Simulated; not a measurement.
According to DFT-PBEsol with PAW potentials, Hf in the hcp (Mg type) structure (P6_3/mmc) relaxes to a = 3.160 Å, c = 4.996 Å. Hf has 12 nearest neighbours from 3.09 Å (anticuboctahedral).

Electronic character: metallic (no gap).

Measured, for comparison: V (Å³/atom) 22.30 [static lattice; 0 K; as given in K. Lejaeghere, V. Van Speybroeck, G. Van Oost et al., Critical reviews in solid state and materials sciences (2013), arXiv:1204.2733] against 21.61. The calculation is for a static lattice.

The PBEsol relaxation kept the symmetry of its start. No spin polarisation was allowed. Axis ratios of metals converge slowly with the k-mesh, so a and c are less sure than the volume. Spin–orbit coupling is left out wherever it is not named.

Potentials: the earlier of the program's two PAW sets. The files were generated under PBE; for other functionals the program regenerates the frozen cores, and for LDA and PBEsol the local potential too.
